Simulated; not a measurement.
fcc Pd was calculated with r²SCAN-D4 (plane waves, PAW).

Numerical settings: plane-wave cutoff 560 eV, 24×24×24 k mesh, Fermi–Dirac smearing 0.05 eV, scalar-relativistic PAW data made under PBE.

Energies at three volumes about the minimum:

```
V (Å³/atom)  E − E_lowest (meV/atom)
-----------  -----------------------
14.507                          3.64
14.803                          0.00
15.099                          3.41
```

Task: Fit a parabola by hand: where is the minimum, what lattice constant follows, and what is the bulk modulus?

Result: Slopes: (0.00 − 3.64)/(14.803 − 14.507) = -12.297 and (3.41 − 0.00)/(15.099 − 14.803) = 11.520 meV/Å³. Curvature E″ = 2 × (11.520 − (-12.297))/(15.099 − 14.507) = 80.463 meV/Å⁶. From the middle of the first interval, the slope vanishes at V0 = 14.6550 − (-12.297)/80.463 = 14.808 Å³/atom. B = V0 E″ = 14.808 × 80.463 meV/Å³ × 0.1602 GPa per meV/Å³ = 191 GPa. With 4 atoms in the cube, a = (4 × 14.808)^(1/3) = 3.898 Å. The full Birch–Murnaghan fit to all volumes gives V0 = 14.801 Å³/atom and B0 = 191 GPa.

Measured, for comparison: bulk modulus 195 GPa (zero-point energy and finite temperature contributions removed, our sources range from 187 to 198; as tabulated in doi:10.1021/acs.jctc.3c00612); lattice constant a 3.876 Å (static lattice: zero-point anharmonic expansion removed; as tabulated in Mejia-Rodriguez and Trickey (2018), arXiv:1807.09216). Computed (rounded) less measured: bulk modulus -2 % (inside the range of the sources held).
